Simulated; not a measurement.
According to HSE06 (plane waves, PAW), V₃Si in the A15 (Cr3Si type) structure (Pm-3n) relaxes to a = 4.658 Å.

Electronic character: metallic (no gap). The magnetic state found is ferromagnetic. The net moment is 0.25 μB per atom.

An equation-of-state fit gives a bulk modulus of 213 GPa. Bader charges are Si -1.40, V +0.47 e.

Measured, for comparison: a (Å) 4.724 [temperature not stated; as given in arXiv:2309.11055] against 4.658; B₀ (GPa) 171 [room temperature; 300 K; as given in Z. W. Lu, Barry M. Klein, Physical Review Letters (1997), arXiv:cond-mat/9704251] against 213. The calculation is for a static lattice.

Symmetry was held in the HSE06 relaxation. Magnetic state: ferromagnetic, the only order run, not a proven ground state. Other orbital occupations within this spin state were not tried. The hybrid run found no gap, on a coarse k-mesh.

Potentials: the later of the program's two PAW sets.
